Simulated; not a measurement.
For rutile CrO2, PBEsol (PAW) gives:

| Property | Result |
|---|---|
| equilibrium lattice constant a | 4.392 Å |
| lattice parameter c | 2.888 Å |
| local magnetic moment on each Cr atom (not the cell's total per Cr) | 1.70 μB |

What does HSE06 (PAW) give for the same quantities?


- lattice constant a: 4.368 Å (decreases by 0.5 %)
- lattice parameter c: 2.922 Å (grows by 1.2 %)
- local magnetic moment on each Cr atom: 1.81 μB (increases by 0.11 μB)

For comparison: lattice constant a 4.419 Å (measured, room temperature, no zero-point or thermal correction; as tabulated in Hiroi (2015), arXiv:1503.02262); lattice parameter c 2.915 Å (measured, room temperature, no zero-point or thermal correction; as tabulated in Hiroi (2015), arXiv:1503.02262).

Changes are worked out from the printed values.

Unless a cell is named, each level is at its own relaxed cell (PBEsol 9.28, HSE06 9.29 Å³/atom).

Spin-polarised runs: PBEsol (parallel moments), HSE06 (parallel moments).

The program's density-functional and Hartree–Fock values are scalar-relativistic unless marked +SOC, with PAW data made under PBE.

The program is a code for electronic structure.
